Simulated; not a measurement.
Property card for Cr

Cr:
Space group Im-3m (No. 229); a = b = c = 2.814 Å, α = β = γ = 90.00°

```
atom  site  symmetry       x       y       z
----  ----  --------  ------  ------  ------
Cr      2a      m-3m  0.0000  0.0000  0.0000
```
(The calculation used a cell of 1 atom; values per cell refer to that cell.)

Space group Im-3m (No. 229), bcc (W type); conventional cell a = 2.8142 Å, b = 2.8142 Å, c = 2.8142 Å, α = 90.00°, β = 90.00°, γ = 90.00°.

Method: PBEsol (plane waves, PAW). Geometry: relaxed at this level of theory. Other levels are named where they apply.

### Cell and energy

- Volume per atom = 11.14 Å³
- Density = 7.75 g/cm³

### Electronic structure

* **Electronic character**: metallic (no gap)
* **Density of states at the Fermi level**: 0.65 states/eV per atom (mean over ±0.08 eV)

### Magnetism

Magnetic order: non-magnetic (starting moments vanished)

Measured values beside these (the calculation is for a static lattice, so differences also hold thermal and zero-point effects unless the basis says static lattice):

```tsv
quantity	measured	PBEsol	basis and source
a (Å)	2.877	2.814	static lattice; 0 K; corrected for temperature and zero-point phonon effects; as given in H. Levämäki, M. P. J. Punkkinen, K. Kokko et al., Physical Review B (2014), arXiv:1402.3671
```

The cell was relaxed with PBEsol under the symmetry of its start. The workflow began spin-polarised and lost its moments. Textbook magnetic order: a spin-density-wave antiferromagnet.

Potentials: the later of the program's two PAW sets.
